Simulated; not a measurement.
System: cyanoethylene, C₃H₃N (charge 0, singlet). SMILES: C=CC#N
Geometry: optimised at B3LYP-D3(BJ)/def2-TZVP.

Wanted: enthalpy of formation at 298 K, in kcal/mol. Set-up: non-relativistic; no spin-orbit coupling; no dispersion term unless named; UHF or UKS for open shells. Ab initio and DFT rows: single points at B3LYP-D3(BJ) geometries, with unscaled harmonic terms from B3LYP/6-31G* at its own minima, enthalpies of formation by atomisation with measured atoms. The Hartree-Fock reference of C=CC#N is unstable towards a lower, spin-broken solution.

| species | coefficient | E at HF/3-21G, Eh | E at PBE/def2-TZVPD, Eh | H(298 K) - E, kcal/mol |
|---|---|---|---|---|
| C=CC#N | +1 | -168.81956 | -170.67907 | 35.17 |
| C atom | -3 | -37.48107 | -37.79605 | - |
| H atom | -3 | -0.49620 | -0.49962 | - |
| N atom | -1 | -54.10539 | -54.53224 | - |

The atoms take no thermal term, since their enthalpies of formation at 0 K are used: the result is the sum of coefficient times E, plus the molecule's thermal term, plus number times (enthalpy of formation minus H(298) - H(0)) over the atoms. Measured values of the atoms (G2/97 table in ASE), kcal/mol:

```
atom  number  enthalpy of formation of the gas at 0 K  H(298) - H(0) of the element's standard state
----  ------  ---------------------------------------  ---------------------------------------------
C          3                                   169.98                                           0.25
H          3                                    51.63                                           1.01
N          1                                   112.53                                           1.04
```

Measured values: G2/97 table in ASE (Curtiss et al.); they hold spin-orbit and core effects, anharmonicity.  Value to compare with, the measured value: 43.2 kcal/mol. 1 Eh = 627.5095 kcal/mol.

Q: Work the quantity out at each level, and compare with the measured value.

A: 
- HF/3-21G: the sum of coefficient times E is -0.78236 Eh, or -490.94 kcal/mol; the thermal terms add 35.17; the atoms' measured terms add 772.54. Result: 316.8 kcal/mol. Its error against the measured value is 273.6 kcal/mol.
- PBE/def2-TZVPD: the sum of coefficient times E is -1.25982 Eh, or -790.55 kcal/mol; the thermal terms add 35.17; the atoms' measured terms add 772.54. Result: 17.2 kcal/mol. Its error against the measured value is -26.0 kcal/mol.
